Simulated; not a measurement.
# SiPH2 (doublet): PBE, r2SCAN, PBE0, B3LYP, wB97M-V, B2PLYP, RPA-PBE over vertical spin and charge gaps, cc-pVTZ, part 2 of 3

Gaussian basis; cc-pVTZ, all electrons in the functionals, frozen cores in the correlation of double hybrids and RPA. The steps go on from the part before.

## 13. PBE0, charge 1, triplet

The input, in.yaml:

```yaml
crystal:
  periodic: [false, false, false]
  atoms:
    - {symbol: Si, position_ang: [0.000000, 0.000000, 1.016675]}
    - {symbol: P, position_ang: [0.000000, 0.000000, -1.042393]}
    - {symbol: H, position_ang: [0.000000, 1.227985, 1.851803]}
    - {symbol: H, position_ang: [0.000000, -1.227985, 1.851803]}
basis:
  gaussian: {orbitals: cc-pVTZ}
total_charge: 1
magnetization: {spin_polarized: true, initial_magnetization: 2}
hamiltonian: {xc: {name: PBE0}}
output: {forces: true, orbitals: {seedname: orbitals}}
```

Launch:

```bash
$ dft run in.yaml --threads 2 --pin off --events-out ev --progress --plain --max-ram 15360MiB --backend cuda --devices 0, --max-vram 18GiB
```

Output, cut to the lines that bear on the results:

```text
Functional definition: PBE0
  name "PBE0"
  cite "Adamo & Barone, J. Chem. Phys. 110, 6158 (1999) doi:10.1063/1.478522"
  cite "Perdew, Burke & Ernzerhof, Phys. Rev. Lett. 77, 3865 (1996) doi:10.1103/PhysRevLett.77.3865"
  parent pbe
[...]
688 factors; their error is unknown
[...]
mean field -17181.83615914 eV, -631.4208325816 hartree, gradient 3.0e-5 eV, S^2 2.007368; 0 other end points of the search recorded, 0 dependent functions left out
[...]
Total energy: -17181.83618371 eV, -631.4208334846 hartree
Atom 0 at     0.000000     0.000000     1.016675 Å, force     0.000000     0.000000     3.007835 eV/Å
Atom 1 at     0.000000     0.000000    -1.042393 Å, force    -0.000000     0.000000    -2.657523 eV/Å
Atom 2 at     0.000000     1.227985     1.851803 Å, force    -0.000000     0.069567    -0.175156 eV/Å
Atom 3 at     0.000000    -1.227985     1.851803 Å, force    -0.000000    -0.069567    -0.175156 eV/Å
Dipole moment:    -0.000000     0.000000     0.346345 e Å
```

Wall time 1.5 s (1 × H100 (card shared with other runs) with 2 threads of AMD EPYC 7R13, shared host); peak host memory 0.8 GiB.

From the report: ⟨S²⟩ of the determinant 2.007 (pure triplet: 2.00).

From charge 0, doublet: +205.4 kcal/mol.

The fields below are evaluated on a grid from the run's orbitals.

Frontier orbitals at PBE0/cc-pVTZ (alpha spin), with the share of their density that lies nearest to each atom:

```csv
orbital,energy (eV),lies on
HOMO-1,-14.77,P2 72 %; Si1 25 %
HOMO,-13.90,"P2 81 %; H3, H4 about 7 % each"
LUMO,-8.92,"Si1 49 %; P2 29 %; H3, H4 about 11 % each"
```

ELF in a plane through or near 4 of the atoms.

Values, 10 rows by 14 columns:
```
0.00 0.00 0.00 0.00 0.00 0.00 0.00 0.00 0.00 0.00 0.00 0.00 0.00 0.00
0.00 0.00 0.00 0.00 0.00 0.00 0.00 0.00 0.02 0.01 0.00 0.00 0.00 0.00
0.00 0.00 0.02 0.11 0.11 0.02 0.03 0.67 0.99 0.97 0.17 0.00 0.00 0.00
0.00 0.08 0.52 0.77 0.68 0.26 0.24 0.93 1.00 1.00 0.85 0.00 0.00 0.00
0.01 0.59 0.92 0.76 0.27 0.76 0.35 0.23 0.91 0.90 0.28 0.00 0.00 0.00
0.01 0.71 0.94 0.28 0.74 0.65 0.29 0.70 0.34 0.39 0.04 0.00 0.00 0.00
0.00 0.32 0.82 0.91 0.81 0.58 0.41 0.88 1.00 1.00 0.77 0.00 0.00 0.00
0.00 0.02 0.23 0.53 0.46 0.11 0.13 0.89 1.00 1.00 0.73 0.00 0.00 0.00
0.00 0.00 0.00 0.01 0.01 0.00 0.01 0.15 0.63 0.41 0.00 0.00 0.00 0.00
0.00 0.00 0.00 0.00 0.00 0.00 0.00 0.00 0.00 0.00 0.00 0.00 0.00 0.00
```
The map spans 9.1 Å across and 7.7 Å up, centred on the molecule. Atoms in the plane (x, y in Å): Si1 (0.1, 0.0), P2 (-2.0, 0.0), H3 (0.9, 1.2), H4 (0.9, -1.2).

log10 of the density (e/Å³) in the same plane.

Ten even steps from ' ' (-4.0) to '@' (1.7):
```
                                                        
                                                        
                        ..............                  
        ................::::::::--::::::..              
    ....::::::::--::::::------======----::..            
  ..::::----================++++++++++==--::..          
  ..::----====++++========++++******++==--::..          
..::----==++++******++++++******##****==--::..          
..::--==++****####********######****++==--::..          
..::--==++**##@@@@##****##@@@@%%**++++==--::..          
..::--==++**##@@@@##****##@@@@%%**++++==--::..          
..::--==++**************************++==--::..          
..::----==++++******++++++******##****==--::..          
  ..::----====++++========++++******++==--::..          
  ..::::----================++++++++++==--::..          
    ....::::::------::::----==========--::..            
        ................::::::------::::..              
                          ............                  
                                                        
                                                        
```
The map spans 9.1 Å across and 7.7 Å up, centred on the molecule. Atoms in the plane (x, y in Å): Si1 (0.1, 0.0), P2 (-2.0, 0.0), H3 (0.9, 1.2), H4 (0.9, -1.2).

On the surface of density 0.002 e/bohr³ the electrostatic potential runs from 4.98 V near P2 to 8.52 V near Si1.

The spin density lies nearest to P2 80 %; Si1 15 %.

## 14. B3LYP, charge 0, doublet

in.yaml, as its differences from that of step 13:

```diff
@@ -9,5 +9,3 @@
   gaussian: {orbitals: cc-pVTZ}
-total_charge: 1
-magnetization: {spin_polarized: true, initial_magnetization: 2}
-hamiltonian: {xc: {name: PBE0}}
-output: {forces: true, orbitals: {seedname: orbitals}}
+magnetization: {spin_polarized: true, initial_magnetization: 1}
+hamiltonian: {xc: {name: B3LYP}}
```

Launched as before.

Output, cut to the lines that bear on the results:

```text
Functional definition: B3LYP
  name "B3LYP"
  cite "Stephens, Devlin, Chabalowski & Frisch, J. Phys. Chem. 98, 11623 (1994) doi:10.1021/j100096a001"
  cite "Becke, Phys. Rev. A 38, 3098 (1988) doi:10.1103/PhysRevA.38.3098"
  cite "Lee, Yang & Parr, Phys. Rev. B 37, 785 (1988) doi:10.1103/PhysRevB.37.785"
  cite "Vosko, Wilk & Nusair, Can. J. Phys. 58, 1200 (1980) doi:10.1139/p80-159"
[...]
672 factors; their error is unknown
[...]
mean field -17198.76665948 eV, -632.0430169933 hartree, gradient 2.3e-5 eV, S^2 0.763674; 3 other end points of the search recorded, 0 dependent functions left out
reference -17198.76687027 eV, -632.0430247394 hartree; 16, 15 occupied and 80, 81 virtual orbitals, 672 factors
Total energy: -17198.76687027 eV, -632.0430247394 hartree
```

Run time: 1.6 s. Hardware: 1 × H100 (card shared with other runs) with 2 threads of AMD EPYC 7R13, shared host; peak host memory 0.79 GiB.

From the report: ⟨S²⟩ of the determinant 0.764 (pure doublet: 0.75).

## 15. B3LYP, charge 0, quartet

in.yaml, as its differences from that of step 14:

```diff
@@ -9,3 +9,3 @@
   gaussian: {orbitals: cc-pVTZ}
-magnetization: {spin_polarized: true, initial_magnetization: 1}
+magnetization: {spin_polarized: true, initial_magnetization: 3}
 hamiltonian: {xc: {name: B3LYP}}
```

Same command.

Output, cut to the lines that bear on the results:

```text
Functional definition: B3LYP
  name "B3LYP"
  cite "Stephens, Devlin, Chabalowski & Frisch, J. Phys. Chem. 98, 11623 (1994) doi:10.1021/j100096a001"
  cite "Becke, Phys. Rev. A 38, 3098 (1988) doi:10.1103/PhysRevA.38.3098"
  cite "Lee, Yang & Parr, Phys. Rev. B 37, 785 (1988) doi:10.1103/PhysRevB.37.785"
  cite "Vosko, Wilk & Nusair, Can. J. Phys. 58, 1200 (1980) doi:10.1139/p80-159"
[...]
672 factors; their error is unknown
[...]
mean field -17196.52010700 eV, -631.9604577124 hartree, gradient 2.9e-5 eV, S^2 3.759199; 0 other end points of the search recorded, 0 dependent functions left out
reference -17196.52033338 eV, -631.9604660315 hartree; 17, 14 occupied and 79, 82 virtual orbitals, 672 factors
Total energy: -17196.52033338 eV, -631.9604660315 hartree
```

Wall time 3.5 s (1 × H100 (card shared with other runs) with 2 threads of AMD EPYC 7R13, shared host); peak host memory 0.78 GiB.

From the report: ⟨S²⟩ of the determinant 3.759 (pure quartet: 3.75).

From charge 0, doublet: +51.8 kcal/mol.

## 16. B3LYP, charge 1, singlet

in.yaml, as its differences from that of step 15:

```diff
@@ -9,3 +9,4 @@
   gaussian: {orbitals: cc-pVTZ}
-magnetization: {spin_polarized: true, initial_magnetization: 3}
+total_charge: 1
+magnetization: {spin_polarized: true, initial_magnetization: 0}
 hamiltonian: {xc: {name: B3LYP}}
```

Launch:

```bash
$ dft run in.yaml --threads 1 --pin off --events-out ev --progress --plain --max-ram 2560MiB --backend cpu
```

Output, cut to the lines that bear on the results:

```text
Functional definition: B3LYP
  name "B3LYP"
  cite "Stephens, Devlin, Chabalowski & Frisch, J. Phys. Chem. 98, 11623 (1994) doi:10.1021/j100096a001"
  cite "Becke, Phys. Rev. A 38, 3098 (1988) doi:10.1103/PhysRevA.38.3098"
  cite "Lee, Yang & Parr, Phys. Rev. B 37, 785 (1988) doi:10.1103/PhysRevB.37.785"
  cite "Vosko, Wilk & Nusair, Can. J. Phys. 58, 1200 (1980) doi:10.1139/p80-159"
[...]
672 factors; their error is unknown
[...]
mean field -17189.77806896 eV, -631.7126923844 hartree, gradient 8.4e-6 eV, S^2 0.743819; 10 other end points of the search recorded, 0 dependent functions left out
reference -17189.77827573 eV, -631.7126999828 hartree; 15, 15 occupied and 81, 81 virtual orbitals, 672 factors
Total energy: -17189.77827573 eV, -631.7126999828 hartree
```

Wall time 12 s (1 thread of AMD EPYC 7R13, shared host).

From the report: ⟨S²⟩ of the determinant 0.744 (pure singlet: 0.00). The determinant is far from a pure spin state, so its energy mixes those of several spin states (harmless only where they are near-degenerate, as at dissociation).

From charge 0, doublet: +207.3 kcal/mol.

## 17. B3LYP, charge 1, triplet

in.yaml, as its differences from that of step 16:

```diff
@@ -10,3 +10,3 @@
 total_charge: 1
-magnetization: {spin_polarized: true, initial_magnetization: 0}
+magnetization: {spin_polarized: true, initial_magnetization: 2}
 hamiltonian: {xc: {name: B3LYP}}
```

Launch:

```bash
$ dft run in.yaml --threads 2 --pin off --events-out ev --progress --plain --max-ram 15360MiB --backend cuda --devices 0, --max-vram 18GiB
```

Output, cut to the lines that bear on the results:

```text
Functional definition: B3LYP
  name "B3LYP"
  cite "Stephens, Devlin, Chabalowski & Frisch, J. Phys. Chem. 98, 11623 (1994) doi:10.1021/j100096a001"
  cite "Becke, Phys. Rev. A 38, 3098 (1988) doi:10.1103/PhysRevA.38.3098"
  cite "Lee, Yang & Parr, Phys. Rev. B 37, 785 (1988) doi:10.1103/PhysRevB.37.785"
  cite "Vosko, Wilk & Nusair, Can. J. Phys. 58, 1200 (1980) doi:10.1139/p80-159"
[...]
672 factors; their error is unknown
[...]
mean field -17189.80542537 eV, -631.7136977139 hartree, gradient 3.6e-5 eV, S^2 2.005012; 0 other end points of the search recorded, 0 dependent functions left out
reference -17189.80563126 eV, -631.7137052801 hartree; 16, 14 occupied and 80, 82 virtual orbitals, 672 factors
Total energy: -17189.80563126 eV, -631.7137052801 hartree
```

Wall time 1.6 s (1 × H100 (card shared with other runs) with 2 threads of AMD EPYC 7R13, shared host); peak host memory 0.79 GiB.

From the report: ⟨S²⟩ of the determinant 2.005 (pure triplet: 2.00).

From charge 0, doublet: +206.7 kcal/mol.

## 18. wB97M-V, charge 0, doublet

in.yaml, as its differences from that of step 17:

```diff
@@ -9,4 +9,4 @@
   gaussian: {orbitals: cc-pVTZ}
-total_charge: 1
-magnetization: {spin_polarized: true, initial_magnetization: 2}
-hamiltonian: {xc: {name: B3LYP}}
+magnetization: {spin_polarized: true, initial_magnetization: 1}
+hamiltonian: {xc: {name: wB97M-V}}
+output: {orbitals: {seedname: orbitals}}
```

Launched as before.

Output, cut to the lines that bear on the results:

```text
Functional definition: wB97M-V
  name "wB97M-V"
  cite "Mardirossian & Head-Gordon, J. Chem. Phys. 144, 214110 (2016) doi:10.1063/1.4952647"
  cite "Becke, J. Chem. Phys. 107, 8554 (1997) doi:10.1063/1.475007"
  cite "Vydrov & Van Voorhis, J. Chem. Phys. 133, 244103 (2010) doi:10.1063/1.3521275"
  # Of w^i u^j: cxij and so on, Table III.
[...]
  gx(w, u) = 1 - cx + cx01*u + cx10*w
[...]
      + integral(e_c_pw_mod_opposite_spin*gos(b97_w_opposite, b97_u_opposite)) + vv10(b, c)
669 factors; their error is unknown
139 factors; integrals over basis functions are off by at most 6.0e-5 eV
[...]
mean field -17196.26681812 eV, -631.9511495176 hartree, gradient 3.4e-5 eV, S^2 0.765046; 3 other end points of the search recorded, 0 dependent functions left out
reference -17196.26685387 eV, -631.9511508313 hartree; 16, 15 occupied and 80, 81 virtual orbitals, 669 factors
Total energy: -17196.26685387 eV, -631.9511508313 hartree
```

Run time: 4 s. Hardware: 1 × H100 (card shared with other runs) with 2 threads of AMD EPYC 7R13, shared host; peak host memory 0.85 GiB.

From the report: ⟨S²⟩ of the determinant 0.765 (pure doublet: 0.75).

## 19. wB97M-V, charge 0, quartet

in.yaml, as its differences from that of step 18:

```diff
@@ -9,4 +9,4 @@
   gaussian: {orbitals: cc-pVTZ}
-magnetization: {spin_polarized: true, initial_magnetization: 1}
+magnetization: {spin_polarized: true, initial_magnetization: 3}
 hamiltonian: {xc: {name: wB97M-V}}
-output: {orbitals: {seedname: orbitals}}
+output: {forces: true, orbitals: {seedname: orbitals}}
```

Same command.

Output:

```text
Functional definition: wB97M-V
  name "wB97M-V"
  cite "Mardirossian & Head-Gordon, J. Chem. Phys. 144, 214110 (2016) doi:10.1063/1.4952647"
  cite "Becke, J. Chem. Phys. 107, 8554 (1997) doi:10.1063/1.475007"
  cite "Vydrov & Van Voorhis, J. Chem. Phys. 133, 244103 (2010) doi:10.1063/1.3521275"
  # Of w^i u^j: cxij and so on, Table III.
  parameter omega = 0.3/bohr
  parameter cx = 0.15
  parameter cx01 = 1.007
  parameter cx10 = 0.259
  parameter css00 = 0.443
  parameter css04 = -1.437
  parameter css10 = -4.535
  parameter css20 = -3.390
  parameter css43 = 4.278
  parameter cos00 = 1.000
  parameter cos10 = 1.358
  parameter cos20 = 2.924
  parameter cos21 = -8.812
  parameter cos60 = -1.390
  parameter cos61 = 9.142
  parameter b = 6.0
  parameter c = 0.01
  gx(w, u) = 1 - cx + cx01*u + cx10*w
  gss(w, u) = css00 + css04*u^4 + css10*w + css20*w^2 + css43*w^4*u^3
  gos(w, u) = cos00 + cos10*w + (cos20 + cos21*u)*w^2 + (cos60 + cos61*u)*w^6
  exchange = spin_sum(e_x_unif_sr(omega)*gx(b97_w, b97_u_x)) + cx*exact_x_sr(omega) + exact_x_lr(omega)
  correlation = spin_sum(e_c_pw_mod_same_spin*gss(b97_w, b97_u_same))
      + integral(e_c_pw_mod_opposite_spin*gos(b97_w_opposite, b97_u_opposite)) + vv10(b, c)
669 factors; their error is unknown
139 factors; integrals over basis functions are off by at most 6.0e-5 eV
mean field evaluation 1: about -17193.6488 eV, gradient 5.3e0 eV
mean field evaluation 2: about -17193.9162 eV, gradient 1.5e0 eV
mean field evaluation 4: about -17193.9542 eV, gradient 2.3e-1 eV
mean field evaluation 8: about -17194.0135 eV, gradient 8.9e-3 eV
mean field evaluation 16: about -17194.0135 eV, gradient 4.6e-5 eV
mean field -17194.01345174 eV, -631.8683398304 hartree, gradient 4.6e-5 eV, S^2 3.755165; 0 other end points of the search recorded, 0 dependent functions left out
the calculation of the forces begins
reference -17194.01348630 eV, -631.8683411004 hartree; 17, 14 occupied and 79, 82 virtual orbitals, 669 factors
Total energy: -17194.01348630 eV, -631.8683411004 hartree
Atom 0 at     0.000000     0.000000     1.016675 Å, force    -0.000000    -0.000000     4.723382 eV/Å
Atom 1 at     0.000000     0.000000    -1.042393 Å, force     0.000000     0.000000    -4.129988 eV/Å
Atom 2 at     0.000000     1.227985     1.851803 Å, force     0.000000    -0.092704    -0.296697 eV/Å
Atom 3 at     0.000000    -1.227985     1.851803 Å, force     0.000000     0.092704    -0.296697 eV/Å
Dipole moment:    -0.000000     0.000000    -0.033881 e Å
```

Wall time 5.5 s (1 × H100 (card shared with other runs) with 2 threads of AMD EPYC 7R13, shared host); peak host memory 0.85 GiB.

From the report: ⟨S²⟩ of the determinant 3.755 (pure quartet: 3.75).

From charge 0, doublet: +52.0 kcal/mol.

## 20. wB97M-V, charge 1, singlet

in.yaml, as its differences from that of step 19:

```diff
@@ -9,4 +9,5 @@
   gaussian: {orbitals: cc-pVTZ}
-magnetization: {spin_polarized: true, initial_magnetization: 3}
+total_charge: 1
+magnetization: {spin_polarized: true, initial_magnetization: 0}
 hamiltonian: {xc: {name: wB97M-V}}
-output: {forces: true, orbitals: {seedname: orbitals}}
+output: {orbitals: {seedname: orbitals}}
```

Launch:

```bash
$ dft run in.yaml --threads 1 --pin off --events-out ev --progress --plain --max-ram 2560MiB --backend cpu
```

Output, cut to the lines that bear on the results:

```text
Functional definition: wB97M-V
  name "wB97M-V"
  cite "Mardirossian & Head-Gordon, J. Chem. Phys. 144, 214110 (2016) doi:10.1063/1.4952647"
  cite "Becke, J. Chem. Phys. 107, 8554 (1997) doi:10.1063/1.475007"
  cite "Vydrov & Van Voorhis, J. Chem. Phys. 133, 244103 (2010) doi:10.1063/1.3521275"
  # Of w^i u^j: cxij and so on, Table III.
[...]
  gx(w, u) = 1 - cx + cx01*u + cx10*w
[...]
      + integral(e_c_pw_mod_opposite_spin*gos(b97_w_opposite, b97_u_opposite)) + vv10(b, c)
669 factors; their error is unknown
139 factors; integrals over basis functions are off by at most 6.0e-5 eV
[...]
mean field -17187.34934952 eV, -631.6234385912 hartree, gradient 1.4e-5 eV, S^2 0.598879; 7 other end points of the search recorded, 0 dependent functions left out
reference -17187.34938714 eV, -631.6234399735 hartree; 15, 15 occupied and 81, 81 virtual orbitals, 669 factors
Total energy: -17187.34938714 eV, -631.6234399735 hartree
```

It took 26 s on 1 thread of AMD EPYC 7R13, shared host; peak memory 0.35 GiB.

From the report: ⟨S²⟩ of the determinant 0.599 (pure singlet: 0.00). The determinant is far from a pure spin state, so its energy mixes those of several spin states (harmless only where they are near-degenerate, as at dissociation).

From charge 0, doublet: +205.6 kcal/mol.

## 21. wB97M-V, charge 1, triplet

in.yaml, as its differences from that of step 20:

```diff
@@ -10,4 +10,4 @@
 total_charge: 1
-magnetization: {spin_polarized: true, initial_magnetization: 0}
+magnetization: {spin_polarized: true, initial_magnetization: 2}
 hamiltonian: {xc: {name: wB97M-V}}
-output: {orbitals: {seedname: orbitals}}
+output: {forces: true, orbitals: {seedname: orbitals}}
```

Launch:

```bash
$ dft run in.yaml --threads 2 --pin off --events-out ev --progress --plain --max-ram 15360MiB --backend cuda --devices 0, --max-vram 18GiB
```

Output:

```text
Functional definition: wB97M-V
  name "wB97M-V"
  cite "Mardirossian & Head-Gordon, J. Chem. Phys. 144, 214110 (2016) doi:10.1063/1.4952647"
  cite "Becke, J. Chem. Phys. 107, 8554 (1997) doi:10.1063/1.475007"
  cite "Vydrov & Van Voorhis, J. Chem. Phys. 133, 244103 (2010) doi:10.1063/1.3521275"
  # Of w^i u^j: cxij and so on, Table III.
  parameter omega = 0.3/bohr
  parameter cx = 0.15
  parameter cx01 = 1.007
  parameter cx10 = 0.259
  parameter css00 = 0.443
  parameter css04 = -1.437
  parameter css10 = -4.535
  parameter css20 = -3.390
  parameter css43 = 4.278
  parameter cos00 = 1.000
  parameter cos10 = 1.358
  parameter cos20 = 2.924
  parameter cos21 = -8.812
  parameter cos60 = -1.390
  parameter cos61 = 9.142
  parameter b = 6.0
  parameter c = 0.01
  gx(w, u) = 1 - cx + cx01*u + cx10*w
  gss(w, u) = css00 + css04*u^4 + css10*w + css20*w^2 + css43*w^4*u^3
  gos(w, u) = cos00 + cos10*w + (cos20 + cos21*u)*w^2 + (cos60 + cos61*u)*w^6
  exchange = spin_sum(e_x_unif_sr(omega)*gx(b97_w, b97_u_x)) + cx*exact_x_sr(omega) + exact_x_lr(omega)
  correlation = spin_sum(e_c_pw_mod_same_spin*gss(b97_w, b97_u_same))
      + integral(e_c_pw_mod_opposite_spin*gos(b97_w_opposite, b97_u_opposite)) + vv10(b, c)
669 factors; their error is unknown
139 factors; integrals over basis functions are off by at most 6.0e-5 eV
mean field evaluation 1: about -17187.0329 eV, gradient 7.1e0 eV
mean field evaluation 2: about -17187.3597 eV, gradient 2.4e0 eV
mean field evaluation 4: about -17187.4107 eV, gradient 2.4e-1 eV
mean field evaluation 8: about -17187.4690 eV, gradient 1.3e-1 eV
mean field evaluation 16: about -17187.4690 eV, gradient 4.3e-5 eV
mean field -17187.46904717 eV, -631.6278373986 hartree, gradient 4.3e-5 eV, S^2 2.002995; 0 other end points of the search recorded, 0 dependent functions left out
the calculation of the forces begins
reference -17187.46908444 eV, -631.6278387683 hartree; 16, 14 occupied and 80, 82 virtual orbitals, 669 factors
Total energy: -17187.46908444 eV, -631.6278387683 hartree
Atom 0 at     0.000000     0.000000     1.016675 Å, force    -0.000000    -0.000000     3.170586 eV/Å
Atom 1 at     0.000000     0.000000    -1.042393 Å, force     0.000000     0.000000    -2.564201 eV/Å
Atom 2 at     0.000000     1.227985     1.851803 Å, force     0.000000    -0.114000    -0.303193 eV/Å
Atom 3 at     0.000000    -1.227985     1.851803 Å, force    -0.000000     0.114000    -0.303193 eV/Å
Dipole moment:    -0.000000     0.000000     0.324535 e Å
```

Run time: 1.8 s. Hardware: 1 × H100 (card shared with other runs) with 2 threads of AMD EPYC 7R13, shared host; peak host memory 0.85 GiB.

From the report: ⟨S²⟩ of the determinant 2.003 (pure triplet: 2.00).

From charge 0, doublet: +202.9 kcal/mol.

## 22. B2PLYP, charge 0, doublet

in.yaml, as its differences from that of step 21:

```diff
@@ -9,5 +9,4 @@
   gaussian: {orbitals: cc-pVTZ}
-total_charge: 1
-magnetization: {spin_polarized: true, initial_magnetization: 2}
-hamiltonian: {xc: {name: wB97M-V}}
-output: {forces: true, orbitals: {seedname: orbitals}}
+magnetization: {spin_polarized: true, initial_magnetization: 1}
+hamiltonian: {xc: {name: B2PLYP}}
+correlation: {electrons: outside_noble_gas}
```

Same command.

Output, cut to the lines that bear on the results:

```text
Functional definition: B2PLYP
  name "B2PLYP"
  cite "Grimme, J. Chem. Phys. 124, 034108 (2006) doi:10.1063/1.2148954"
  cite "Becke, Phys. Rev. A 38, 3098 (1988) doi:10.1103/PhysRevA.38.3098"
  cite "Lee, Yang & Parr, Phys. Rev. B 37, 785 (1988) doi:10.1103/PhysRevB.37.785"
[...]
553 factors; integrals over basis functions are off by at most 1.1e-3 eV
[...]
mean field -17188.73994165 eV, -631.6745419092 hartree, gradient 6.9e-6 eV, S^2 0.803695; 4 other end points of the search recorded, 0 dependent functions left out
10 core orbitals not correlated: weight in the atoms' cores, before any rotation towards them, 1.000 or more for the frozen orbitals, at most 0.000 for the correlated occupied ones
reference -17188.74007623 eV, -631.6745468549 hartree; 6, 5 occupied and 80, 81 virtual orbitals, 553 factors
second order -8.16663505 eV of doubles, -0.00000000 eV of singles
Total energy: -17190.94506769 eV, -631.7555787966 hartree
```

Wall time 2.6 s (1 × H100 (card shared with other runs) with 2 threads of AMD EPYC 7R13, shared host); peak host memory 0.77 GiB.

From the report: ⟨S²⟩ of the determinant 0.804 (pure doublet: 0.75).

[end of part 2 of 3]
